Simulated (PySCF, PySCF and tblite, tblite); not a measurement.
# C5H8: conformers and averaged spectra, part 2 of 3

PySCF and tblite. Atoms count from 0.

## (9) Couplings, conformer 1: B3LYP/pcJ-1

Job settings and geometry (Å):

```
{"job": {"xc": "B3LYP", "basis": "pcJ-1", "kind": "j"}, "charge": 0, "multiplicity": 1}
C      2.528308    -0.121964     0.615717
C      1.439629     0.403679     0.536810
C      0.124042     1.021701     0.418573
C     -0.778088     0.350859    -0.624055
C     -1.112693    -1.094002    -0.294585
H      3.495157    -0.583116     0.689401
H      0.255423     2.087825     0.167870
H     -0.369979     0.999117     1.406171
H     -0.284285     0.408283    -1.607990
H     -1.703439     0.944355    -0.705991
H     -1.745618    -1.544798    -1.073463
H     -1.654202    -1.170125     0.661999
H     -0.198642    -1.701327    -0.208186
```

Output:

```text
coarse grid: 10392 points
cycle   1  E = -195.2031656228  dE =  3.081e-01  |g| = 4.498e-01  |ddm| = 2.950e+00
cycle   2  E = -195.1955362306  dE =  7.629e-03  |g| = 4.786e-01  |ddm| = 8.224e-01
cycle   3  E = -195.2556335316  dE = -6.010e-02  |g| = 4.752e-02  |ddm| = 4.287e-01
cycle   4  E = -195.2559638274  dE = -3.303e-04  |g| = 2.735e-02  |ddm| = 5.501e-02
cycle   5  E = -195.2561011661  dE = -1.373e-04  |g| = 1.386e-02  |ddm| = 2.550e-02
cycle   6  E = -195.2561463835  dE = -4.522e-05  |g| = 3.582e-03  |ddm| = 1.019e-02
cycle   7  E = -195.2561494848  dE = -3.101e-06  |g| = 3.718e-04  |ddm| = 2.865e-03
final grid: 99016 points
cycle   8  E = -195.3002736039  dE = -8.967e-05  |g| = 5.073e-03  |ddm| = 2.400e-02
cycle   9  E = -195.3002707089  dE =  2.895e-06  |g| = 5.928e-03  |ddm| = 8.281e-03
cycle  10  E = -195.3002793448  dE = -8.636e-06  |g| = 1.371e-03  |ddm| = 4.973e-03
cycle  11  E = -195.3002795701  dE = -2.252e-07  |g| = 9.880e-04  |ddm| = 1.422e-03
cycle  12  E = -195.3002798049  dE = -2.348e-07  |g| = 1.279e-04  |ddm| = 6.230e-04
cycle  13  E = -195.3002798090  dE = -4.097e-09  |g| = 1.463e-05  |ddm| = 1.136e-04
cycle  14  E = -195.3002798090  dE = -4.661e-11  |g| = 4.274e-06  |ddm| = 1.544e-05
converged SCF energy = -195.3002798090

Indirect spin-spin couplings (Hz)
  i      j    bonds     total        FC       PSO       DSO        SD
  0 C    1 C    1    196.165   187.866     8.203     0.095         -
  0 C    2 C    2     11.506    11.815    -0.170    -0.139         -
  0 C    3 C    3      2.300     2.386    -0.024    -0.061         -
  0 C    5 H    1    270.987   271.506    -0.913     0.394         -
  0 C    6 H    3      5.103     4.804     0.737    -0.438         -
  0 C    7 H    3      4.977     4.672     0.739    -0.434         -
  0 C    8 H    4     -0.218    -0.135     0.059    -0.142         -
  0 C    9 H    4      1.651     1.577     0.469    -0.396         -
  0 C   12 H    5      0.171     0.357    -0.307     0.121         -
  1 C    2 C    1     73.893    75.546    -1.863     0.210         -
  1 C    3 C    2     -3.402    -3.313    -0.111     0.022         -
  1 C    4 C    3      1.506     1.510    -0.024     0.021         -
  1 C    5 H    2     51.793    47.250     5.692    -1.149         -
  1 C    6 H    2    -11.024   -10.896    -0.017    -0.111         -
  1 C    7 H    2    -10.460   -10.338    -0.023    -0.099         -
  1 C    8 H    3      3.613     3.550    -0.021     0.084         -
  1 C    9 H    3     13.049    13.034     0.419    -0.403         -
  1 C   10 H    4     -0.290    -0.301     0.265    -0.254         -
  1 C   11 H    4     -0.154    -0.180     0.077    -0.052         -
  2 C    3 C    1     35.234    35.220    -0.187     0.201         -
  2 C    4 C    2     -0.999    -0.816    -0.182    -0.001         -
  2 C    5 H    3      3.798     3.747     0.527    -0.476         -
  2 C    6 H    1    136.197   134.484     0.912     0.801         -
  2 C    7 H    1    134.831   133.115     0.891     0.826         -
  2 C    8 H    2     -3.860    -3.875     0.135    -0.120         -
  2 C    9 H    2     -2.284    -2.267     0.096    -0.114         -
  2 C   10 H    3     13.193    13.232     0.386    -0.425         -
  2 C   11 H    3      2.886     2.890    -0.006     0.002         -
  2 C   12 H    3      3.164     3.180    -0.010    -0.005         -
  3 C    4 C    1     37.779    38.000    -0.389     0.167         -
  3 C    5 H    4     -2.144    -2.101     0.224    -0.267         -
  3 C    6 H    2     -4.201    -4.225     0.180    -0.156         -
  3 C    7 H    2     -4.882    -4.952     0.211    -0.141         -
  3 C    8 H    1    134.374   132.713     0.860     0.801         -
  3 C    9 H    1    132.516   130.789     0.944     0.782         -
  3 C   10 H    2     -2.343    -2.344     0.221    -0.220         -
  3 C   11 H    2     -3.833    -3.836     0.207    -0.204         -
  3 C   12 H    2     -4.356    -4.385     0.212    -0.183         -
  4 C    6 H    3      9.871     9.915     0.411    -0.455         -
  4 C    7 H    3      3.374     3.352     0.034    -0.012         -
  4 C    8 H    2     -3.115    -3.107     0.215    -0.222         -
  4 C    9 H    2     -3.460    -3.426     0.203    -0.237         -
  4 C   10 H    1    132.694   130.863     1.263     0.568         -
  4 C   11 H    1    130.630   128.774     1.254     0.602         -
  4 C   12 H    1    134.291   132.567     1.108     0.616         -
  5 H    6 H    4     -4.174    -4.104     1.472    -1.542         -
  5 H    7 H    4     -4.048    -3.982     1.466    -1.533         -
  6 H    7 H    2    -19.257   -19.366     2.192    -2.084         -
  6 H    8 H    3      3.346     3.428     0.359    -0.441         -
  6 H    9 H    3      4.708     4.783     0.107    -0.182         -
  6 H   10 H    4      1.775     1.817     1.654    -1.696         -
  6 H   11 H    4     -0.393    -0.319     1.426    -1.500         -
  6 H   12 H    4     -0.601    -0.511     1.597    -1.687         -
  7 H    8 H    3     15.184    15.258     2.731    -2.804         -
  7 H    9 H    3      3.768     3.845     0.369    -0.446         -
  7 H   10 H    4     -0.362    -0.287     1.458    -1.533         -
  7 H   11 H    4     -0.247    -0.280    -1.114     1.147         -
  7 H   12 H    4     -0.378    -0.274     0.464    -0.568         -
  8 H    9 H    2    -14.727   -14.841     2.237    -2.123         -
  8 H   10 H    3      3.950     4.062     0.395    -0.507         -
  8 H   11 H    3     16.507    16.610     2.749    -2.851         -
  8 H   12 H    3      4.039     4.145     0.462    -0.568         -
  9 H   10 H    3      3.458     3.584     0.498    -0.624         -
  9 H   11 H    3      4.593     4.709     0.478    -0.593         -
  9 H   12 H    3     16.914    17.018     2.746    -2.850         -
 10 H   11 H    2    -14.134   -14.209     2.670    -2.595         -
 10 H   12 H    2    -14.296   -14.375     2.643    -2.563         -
 11 H   12 H    2    -13.815   -13.904     2.518    -2.430         -
```

Run time: 19 s. Hardware: 1 thread of Arm Neoverse V1, shared host; peak memory 0.95 GiB.

This run: HOMO -7.38 eV, LUMO 0.75 eV; dipole 0.75 D.

## (10) Couplings, conformer 2: B3LYP/pcJ-1

Job settings and geometry (Å):

```
{"job": {"xc": "B3LYP", "basis": "pcJ-1", "kind": "j"}, "charge": 0, "multiplicity": 1}
C      2.969299     0.562366    -0.337355
C      1.883887     0.178985     0.039044
C      0.564615    -0.267599     0.466523
C     -0.570301     0.211025    -0.443097
C     -1.932213    -0.270558     0.027259
H      3.935772     0.897911    -0.663603
H      0.384322     0.081288     1.498730
H      0.558517    -1.370803     0.517248
H     -0.374857    -0.139069    -1.469744
H     -0.549277     1.312092    -0.488471
H     -2.733905     0.083384    -0.637638
H     -2.157918     0.092461     1.042792
H     -1.982331    -1.370997     0.052070
```

Output:

```text
coarse grid: 10392 points
cycle   1  E = -195.2046876474  dE =  3.080e-01  |g| = 4.462e-01  |ddm| = 2.981e+00
cycle   2  E = -195.2004623915  dE =  4.225e-03  |g| = 4.617e-01  |ddm| = 8.112e-01
cycle   3  E = -195.2563884008  dE = -5.593e-02  |g| = 4.422e-02  |ddm| = 4.040e-01
cycle   4  E = -195.2566886204  dE = -3.002e-04  |g| = 2.510e-02  |ddm| = 5.346e-02
cycle   5  E = -195.2568387391  dE = -1.501e-04  |g| = 5.804e-03  |ddm| = 2.202e-02
cycle   6  E = -195.2568418063  dE = -3.067e-06  |g| = 4.420e-03  |ddm| = 6.045e-03
cycle   7  E = -195.2568466813  dE = -4.875e-06  |g| = 2.999e-04  |ddm| = 2.882e-03
final grid: 99016 points
cycle   8  E = -195.3005175078  dE = -8.901e-05  |g| = 5.397e-03  |ddm| = 2.462e-02
cycle   9  E = -195.3005148460  dE =  2.662e-06  |g| = 6.172e-03  |ddm| = 8.531e-03
cycle  10  E = -195.3005245056  dE = -9.660e-06  |g| = 7.622e-04  |ddm| = 4.849e-03
cycle  11  E = -195.3005244776  dE =  2.799e-08  |g| = 8.389e-04  |ddm| = 1.062e-03
cycle  12  E = -195.3005246448  dE = -1.672e-07  |g| = 1.779e-04  |ddm| = 5.760e-04
cycle  13  E = -195.3005246527  dE = -7.866e-09  |g| = 1.128e-05  |ddm| = 1.399e-04
cycle  14  E = -195.3005246527  dE = -2.399e-11  |g| = 4.168e-06  |ddm| = 1.066e-05
converged SCF energy = -195.3005246527

Indirect spin-spin couplings (Hz)
  i      j    bonds     total        FC       PSO       DSO        SD
  0 C    1 C    1    197.024   188.670     8.264     0.091         -
  0 C    2 C    2     11.926    12.230    -0.163    -0.141         -
  0 C    3 C    3      2.439     2.543    -0.047    -0.058         -
  0 C    4 C    4      0.691     0.637     0.117    -0.064         -
  0 C    5 H    1    271.211   271.723    -0.897     0.385         -
  0 C    6 H    3      4.993     4.688     0.742    -0.437         -
  0 C    7 H    3      4.989     4.684     0.742    -0.437         -
  0 C    8 H    4     -0.256    -0.183     0.059    -0.132         -
  0 C    9 H    4     -0.256    -0.183     0.060    -0.132         -
  0 C   10 H    5      0.599     0.574     0.255    -0.230         -
  1 C    2 C    1     74.779    76.398    -1.825     0.206         -
  1 C    3 C    2     -2.751    -2.685    -0.087     0.021         -
  1 C    4 C    3      8.037     8.037     0.057    -0.057         -
  1 C    5 H    2     51.874    47.325     5.709    -1.160         -
  1 C    6 H    2    -10.791   -10.670    -0.008    -0.113         -
  1 C    7 H    2    -10.814   -10.693    -0.009    -0.112         -
  1 C    8 H    3      2.759     2.704    -0.038     0.092         -
  1 C    9 H    3      2.755     2.701    -0.038     0.092         -
  1 C   10 H    4      2.225     2.209     0.274    -0.258         -
  1 C   11 H    4     -0.301    -0.319     0.207    -0.189         -
  1 C   12 H    4     -0.302    -0.320     0.207    -0.189         -
  2 C    3 C    1     35.740    35.808    -0.270     0.201         -
  2 C    4 C    2      0.837     1.030    -0.196     0.002         -
  2 C    5 H    3      3.802     3.747     0.531    -0.477         -
  2 C    6 H    1    134.824   133.106     0.887     0.830         -
  2 C    7 H    1    134.770   133.052     0.888     0.830         -
  2 C    8 H    2     -3.839    -3.845     0.127    -0.122         -
  2 C    9 H    2     -3.842    -3.848     0.127    -0.122         -
  2 C   10 H    3     14.710    14.738     0.392    -0.420         -
  2 C   11 H    3      3.281     3.290    -0.027     0.018         -
  2 C   12 H    3      3.268     3.278    -0.027     0.017         -
  3 C    4 C    1     36.759    36.959    -0.363     0.163         -
  3 C    5 H    4     -2.274    -2.223     0.200    -0.250         -
  3 C    6 H    2     -4.959    -5.019     0.201    -0.141         -
  3 C    7 H    2     -4.963    -5.023     0.201    -0.141         -
  3 C    8 H    1    134.897   133.241     0.854     0.802         -
  3 C    9 H    1    134.859   133.202     0.855     0.802         -
  3 C   10 H    2     -2.350    -2.363     0.239    -0.226         -
  3 C   11 H    2     -3.956    -3.980     0.238    -0.214         -
  3 C   12 H    2     -3.961    -3.985     0.237    -0.214         -
  4 C    6 H    3      2.645     2.649    -0.001    -0.004         -
  4 C    7 H    3      2.651     2.656    -0.001    -0.003         -
  4 C    8 H    2     -3.238    -3.218     0.219    -0.239         -
  4 C    9 H    2     -3.243    -3.223     0.219    -0.239         -
  4 C   10 H    1    133.525   131.738     1.238     0.549         -
  4 C   11 H    1    131.060   129.231     1.250     0.579         -
  4 C   12 H    1    131.036   129.207     1.250     0.579         -
  5 H    6 H    4     -4.066    -4.000     1.462    -1.528         -
  5 H    7 H    4     -4.069    -4.002     1.461    -1.528         -
  6 H    7 H    2    -19.020   -19.143     2.102    -1.980         -
  6 H    8 H    3     15.162    15.239     2.737    -2.814         -
  6 H    9 H    3      4.573     4.652     0.401    -0.480         -
  6 H   10 H    4     -0.352    -0.276     1.447    -1.524         -
  6 H   11 H    4     -0.250    -0.287    -1.177     1.214         -
  6 H   12 H    4     -0.350    -0.259     0.457    -0.548         -
  7 H    8 H    3      4.565     4.644     0.402    -0.481         -
  7 H    9 H    3     15.170    15.247     2.737    -2.814         -
  7 H   10 H    4     -0.351    -0.275     1.448    -1.524         -
  7 H   11 H    4     -0.349    -0.259     0.455    -0.546         -
  7 H   12 H    4     -0.249    -0.287    -1.176     1.214         -
  8 H    9 H    2    -15.063   -15.189     2.148    -2.022         -
  8 H   10 H    3      3.746     3.865     0.457    -0.576         -
  8 H   11 H    3     16.852    16.958     2.764    -2.870         -
  8 H   12 H    3      4.297     4.411     0.517    -0.630         -
  9 H   10 H    3      3.759     3.879     0.455    -0.575         -
  9 H   11 H    3      4.283     4.397     0.519    -0.632         -
  9 H   12 H    3     16.849    16.955     2.763    -2.870         -
 10 H   11 H    2    -14.370   -14.441     2.700    -2.629         -
 10 H   12 H    2    -14.370   -14.440     2.700    -2.629         -
 11 H   12 H    2    -13.559   -13.644     2.617    -2.532         -
```

Wall time 19 s (1 thread of Arm Neoverse V1, shared host); peak memory 0.94 GiB.

This run: HOMO -7.38 eV, LUMO 0.87 eV; dipole 0.82 D.

## (11) Boltzmann average: properties at WP04/pcSseg-1 in chloroform

Job settings and geometry (Å):

```
{"job": {"study": "conf", "smiles": "C#CCCC", "search": {"seed": 3542, "n_embed": 90, "ff_keep": 14, "window": 3.0, "nmax": 8, "temps": [150, 200, 250, 298.15, 400], "t_ref": 298.15, "order": 0.002, "geom": true}, "level": {"nmr": {"xc": "WP04", "basis": "pcSseg-1", "solvent": "chloroform"}, "sp": {"xc": "B3LYP", "basis": "def2-TZVP", "solvent": "chloroform"}, "j": {"xc": "B3LYP", "basis": "pcJ-1", "top": 4}}, "kind": "conf"}, "charge": 0, "multiplicity": 1}
C      2.528308    -0.121964     0.615717
C      1.439629     0.403679     0.536810
C      0.124042     1.021701     0.418573
C     -0.778088     0.350859    -0.624055
C     -1.112693    -1.094002    -0.294585
H      3.495157    -0.583116     0.689401
H      0.255423     2.087825     0.167870
H     -0.369979     0.999117     1.406171
H     -0.284285     0.408283    -1.607990
H     -1.703439     0.944355    -0.705991
H     -1.745618    -1.544798    -1.073463
H     -1.654202    -1.170125     0.661999
H     -0.198642    -1.701327    -0.208186
```

Output:

```text
conformer  sym    E(xTB)   E(DFT)   G(298.15 K)  weight  dipole/D
    1     C1      0.025    0.057    0.000   0.6322    1.077
    2     Cs      0.000    0.000    0.321   0.3678    1.111

mean shielding (ppm) by class
class atoms           150 K      200 K      250 K   298.15 K      400 K
  0 C  0            105.237    105.212    105.197    105.187    105.174
  1 C  1             90.999     91.004     91.007     91.008     91.011
  2 C  2            149.124    149.133    149.138    149.142    149.146
  3 C  3            145.025     145.06    145.081    145.095    145.114
  4 C  4            156.173    156.201    156.219     156.23    156.246
  5 H  5             29.663     29.662     29.662     29.662     29.662
  6 H  6,7           29.408     29.405     29.403     29.401       29.4
  7 H  8,9           30.167     30.169     30.169      30.17     30.171
  8 H  10,11,12      30.531     30.529     30.527     30.526     30.524
```

It took 72 s on 1 thread of Arm Neoverse V1, shared host. This counts the runs that the step sums up.

The search (ETKDG and KDG, MMFF94s, GFN2-xTB) embedded 90 structures, kept 2 distinct ones after the force field and 2 after xTB; 2 were carried on (window 3.0 kcal/mol at the search's own energies). Energies: B3LYP/def2-TZVP in chloroform with D3(BJ).

The conformers at 298 K:

```
no.  group  mirror pair  ΔE xTB  ΔE DFT    ΔG  weight (%)  μ (D)  C1–C2–C3–C4 (°)      A, B, C (GHz)
  1     C1          yes    0.03    0.06  0.00        63.2   1.08               63  10.05, 3.13, 2.61
  2     Cs           no    0.00    0.00  0.32        36.8   1.11              180  23.70, 2.22, 2.11
```

Energies in kcal/mol. ΔG holds xTB vibrations and rotation, symmetry numbers and mirror pairs.

Weights (%) by temperature:

| no. | 150 K | 200 K | 250 K | 298 K | 400 K |
| --- | --- | --- | --- | --- | --- |
| 1 | 59.1 | 61.1 | 62.4 | 63.2 | 64.4 |
| 2 | 40.9 | 38.9 | 37.6 | 36.8 | 35.6 |

How the weights hang on the way they are made:

| scheme | 1 | 2 | mean μ (D) |
| --- | --- | --- | --- |
| DFT free energy | 63 | 37 | 1.09 |
| DFT energy, symmetry counted | 64 | 36 | 1.09 |
| DFT energy alone | 48 | 52 | 1.09 |
| xTB energy, symmetry counted | 66 | 34 | 1.09 |
| xTB free energy | 64 | 36 | 1.09 |
| lowest conformer only | 100 | 0 | 1.08 |
| equal weights | 50 | 50 | 1.09 |

Shifts against references run at the same level (13C TMS 173.1, 1H TMS 31.55 ppm of shielding), by class of atoms, at 298 K:

| atoms | environment | no. 1 | no. 2 | average | measured |
| --- | --- | --- | --- | --- | --- |
| C1 | alkyne carbon | 82.0 | 82.2 | 82.1 | 84.0 |
| C0 | terminal alkyne carbon | 68.4 | 67.2 | 67.9 | 68.7 |
| C3 | sp3 CH2 | 27.4 | 29.1 | 28.0 | 22.2 |
| C2 | propargylic sp3 CH2 | 23.8 | 24.2 | 24.0 | 20.6 |
| C4 | methyl carbon | 16.4 | 17.8 | 16.9 | 13.4 |
| H6, H7 | hydrogen on a propargylic sp3 CH2 | 2.21 | 2.04 | 2.15 | 2.10 |
| H5 | hydrogen on a terminal alkyne carbon | 1.89 | 1.87 | 1.89 | – |
| H8, H9 | hydrogen on an sp3 CH2 | 1.35 | 1.42 | 1.38 | 1.50 |
| H10, H11, H12 | hydrogen on a methyl carbon | 1.07 | 0.94 | 1.02 | 0.97 |

Measured: solution, not stated per compound (mostly CDCl3 or CCl4); Pretsch, Buehlmann, Badertscher, Structure Determination of Organic Compounds, 4th ed. (2009).


```csv
pair,bonds,no. 1,no. 2,average
C0–H5,1,271.0,271.2,271.1
C0–C1,1,196.2,197.0,196.5
C2–H6,1,135.5,134.8,135.2
C3–H8,1,133.4,134.9,134.0
C4–H10,1,132.5,131.9,132.3
C1–C2,1,73.9,74.8,74.2
C3–C4,1,37.8,36.8,37.4
C2–C3,1,35.2,35.7,35.4
C1–H5,2,51.8,51.9,51.8
H6–H7,2,-19.3,-19.0,-19.2
H8–H9,2,-14.7,-15.1,-14.8
H10–H11,2,-14.1,-14.1,-14.1
C1–H6,2,-10.7,-10.8,-10.8
C3–H6,2,-4.5,-5.0,-4.7
C3–H10,2,-3.5,-3.4,-3.5
C2–H8,2,-3.1,-3.8,-3.4
H8–H10,3,8.2,8.3,8.3
H6–H9,3,9.9,4.6,8.0
H6–H8,3,3.6,15.2,7.8
C2–H10,3,6.4,7.1,6.7
C1–H8,3,8.3,2.8,6.3
C4–H6,3,6.6,2.6,5.2
C0–H6,3,5.0,5.0,5.0
C2–H5,3,3.8,3.8,3.8
H5–H6,4,-4.1,-4.1,-4.1
C3–H5,4,-2.1,-2.3,-2.2
```

Effective distances for nuclear Overhauser effects, ⟨r⁻⁶⟩^(−1/6) as a mean over all pairs of two classes, so longer than the nearest pair where a class holds remote atoms (Å): H6···H8 2.61; H8···H10 2.63; H6···H10 3.10.

## (12) Shieldings, conformer 1: BP86/pcSseg-1

Job settings and geometry (Å):

```
{"job": {"xc": "BP86", "basis": "pcSseg-1", "kind": "nmr", "pop": false}, "charge": 0, "multiplicity": 1}
C      2.528308    -0.121964     0.615717
C      1.439629     0.403679     0.536810
C      0.124042     1.021701     0.418573
C     -0.778088     0.350859    -0.624055
C     -1.112693    -1.094002    -0.294585
H      3.495157    -0.583116     0.689401
H      0.255423     2.087825     0.167870
H     -0.369979     0.999117     1.406171
H     -0.284285     0.408283    -1.607990
H     -1.703439     0.944355    -0.705991
H     -1.745618    -1.544798    -1.073463
H     -1.654202    -1.170125     0.661999
H     -0.198642    -1.701327    -0.208186
```

Output:

```text
coarse grid: 10392 points
cycle   1  E = -195.1233047828  dE =  2.604e-01  |g| = 5.528e-01  |ddm| = 3.257e+00
cycle   2  E = -195.0505177400  dE =  7.279e-02  |g| = 7.573e-01  |ddm| = 1.307e+00
cycle   3  E = -195.2065666106  dE = -1.560e-01  |g| = 9.454e-02  |ddm| = 7.905e-01
cycle   4  E = -195.2075230584  dE = -9.564e-04  |g| = 6.920e-02  |ddm| = 1.163e-01
cycle   5  E = -195.2086624340  dE = -1.139e-03  |g| = 2.021e-02  |ddm| = 5.698e-02
cycle   6  E = -195.2087637255  dE = -1.013e-04  |g| = 4.320e-03  |ddm| = 1.986e-02
cycle   7  E = -195.2087686042  dE = -4.879e-06  |g| = 7.557e-04  |ddm| = 5.140e-03
final grid: 99016 points
cycle   8  E = -195.2528677848  dE = -3.854e-05  |g| = 4.088e-03  |ddm| = 4.289e-02
cycle   9  E = -195.2528626689  dE =  5.116e-06  |g| = 6.023e-03  |ddm| = 8.913e-03
cycle  10  E = -195.2528720674  dE = -9.398e-06  |g| = 6.015e-04  |ddm| = 5.088e-03
cycle  11  E = -195.2528720879  dE = -2.052e-08  |g| = 5.378e-04  |ddm| = 8.281e-04
cycle  12  E = -195.2528721575  dE = -6.957e-08  |g| = 1.280e-04  |ddm| = 4.222e-04
cycle  13  E = -195.2528721618  dE = -4.284e-09  |g| = 2.029e-05  |ddm| = 1.239e-04
cycle  14  E = -195.2528721619  dE = -9.345e-11  |g| = 5.934e-06  |ddm| = 1.980e-05
converged SCF energy = -195.2528721619

GIAO shielding tensors (ppm)
atom      isotropic    diamagn.    paramagn.     s11        s22        s33       span
  0 C      108.182     258.038    -149.856     32.626     38.701    253.220    220.594
  1 C       94.293     261.720    -167.427     -8.239     -0.253    291.372    299.611
  2 C      156.084     249.084     -93.000    143.200    156.374    168.679     25.479
  3 C      153.668     247.118     -93.451    147.207    150.574    163.221     16.014
  4 C      164.933     247.327     -82.394    151.527    163.048    180.224     28.696
  5 H       29.606      33.360      -3.754     24.513     24.777     39.527     15.015
  6 H       28.773      27.268       1.506     23.405     28.034     34.880     11.475
  7 H       29.217      28.840       0.376     24.788     28.285     34.576      9.788
  8 H       29.841      30.436      -0.594     25.663     28.695     35.167      9.504
  9 H       29.914      29.749       0.165     25.111     28.653     35.980     10.870
 10 H       30.202      28.504       1.699     26.007     27.593     37.007     11.000
 11 H       30.614      29.743       0.871     27.069     28.236     36.535      9.466
 12 H       29.648      30.395      -0.747     25.143     29.680     34.122      8.979
```

Wall time 12 s (1 thread of Arm Neoverse V1, shared host); peak memory 0.83 GiB.

Key values: HOMO -6.49 eV, LUMO 0.00 eV; dipole 0.79 D.

(Continued in part 3 of 3.)
